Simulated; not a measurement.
Relaxed-ion elastic tensor of CaB₆ in space group Pm-3m (No. 221; Ca on 1a, B on 6f) in GPa (Voigt order), PBEsol in a plane-wave PAW code; density 2.48 g/cm³, 10.04 Å³ per atom.

```json
[
 {"": "1", "1": "440", "2": "8.9", "3": "8.9", "4": "0.0", "5": "0.0", "6": "0.0"},
 {"": "2", "1": "8.9", "2": "440", "3": "8.9", "4": "0.0", "5": "0.0", "6": "0.0"},
 {"": "3", "1": "8.9", "2": "8.9", "3": "440", "4": "0.0", "5": "0.0", "6": "0.0"},
 {"": "4", "1": "0.0", "2": "0.0", "3": "0.0", "4": "39.1", "5": "0.0", "6": "0.0"},
 {"": "5", "1": "0.0", "2": "0.0", "3": "0.0", "4": "0.0", "5": "39.1", "6": "0.0"},
 {"": "6", "1": "0.0", "2": "0.0", "3": "0.0", "4": "0.0", "5": "0.0", "6": "39.1"}
]
```

Task: Is the crystal mechanically stable?

Result: Yes: the smallest eigenvalue of C is 39.1 GPa.

Task: Work out the Voigt, Reuss and Hill averages.

Result: K_V = 152, K_R = 152, K_H = 152; G_V = 110, G_R = 58.1, G_H = 83.9 GPa.

Task: Give Young's modulus, Poisson's ratio, Pugh's ratio and the universal anisotropy index.

Result: E = 9KG/(3K + G) = 213 GPa; ν = 0.27; K/G = 1.82 (near the Pugh limit of 1.75, no verdict); A_U = 5G_V/G_R + K_V/K_R − 6 = 4.43.

Task: Estimate the sound speeds and the Debye temperature.

Result: v_l = √((K + 4G/3)/ρ) = 10300 m/s, v_t = √(G/ρ) = 5820 m/s, mean 6470 m/s; Θ = (h/k)(3n/4πV)^(1/3) v_m = 893 K.

Task: Give the Zener ratio and Young's modulus along [100], [110] and [111].

Result: A = 2C44/(C11 − C12) = 0.18; 1/E = S11 − 2(S11 − S12 − S44/2)Γ with Γ = 0, 1/4, 1/3 gives 439, 133, 108 GPa.

Symmetry was held in the PBEsol relaxation; of distortions, only those at the zone centre were tested. The measured gap is 1.00 eV (temperature not stated; as given in Zhigang Wu, D. J. Singh, R. E. Cohen, Physical Review B (2004), arXiv:cond-mat/0401246), which this level misses. As this level gives no gap, shear constants depend on the k-mesh and smearing (Fermi–Dirac, 0.1 eV here).

Potentials: the later of the program's two PAW sets.
